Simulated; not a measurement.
**Data sheet: W (DFT)**

W:
```xyz
1
Lattice="-1.5772 1.5772 1.5772 1.5772 -1.5772 1.5772 1.5772 1.5772 -1.5772" Properties=species:S:1:pos:R:3 pbc="T T T"
W      0.0000     0.0000     0.0000
```

Space group Im-3m (No. 229), bcc (W type); conventional cell a = b = c = 3.1544 Å, α = β = γ = 90.00°.

Method: plane-wave PAW PBEsol. Geometry: relaxed at this level of theory. Other levels are named where they apply.

### Cell and energy

```json
{
 "volume_per_atom": "15.69 Å³",
 "density": "19.45 g/cm³"
}
```

### Electronic structure

```json
{
 "electronic_character": "metallic (no gap)",
 "Density of states at the Fermi level": "0.42 states/eV per atom (mean over ±0.08 eV)"
}
```

Measured values beside these (the calculation is for a static lattice, so differences also hold thermal and zero-point effects unless the basis says static lattice):

| quantity | measured | PBEsol | basis and source |
|---|---|---|---|
| a (Å) | 3.160 | 3.154 | static lattice; 0 K; static lattice: zero-point anharmonic expansion removed; as given in Daniel Mejia-Rodriguez, S. B. Trickey, Physical review. B. (2018), arXiv:1807.09216 |

The PBEsol relaxation kept the symmetry of its start. The run is not spin-polarised. Spin–orbit coupling is left out wherever it is not named.

Potentials: the later of the program's two PAW sets.
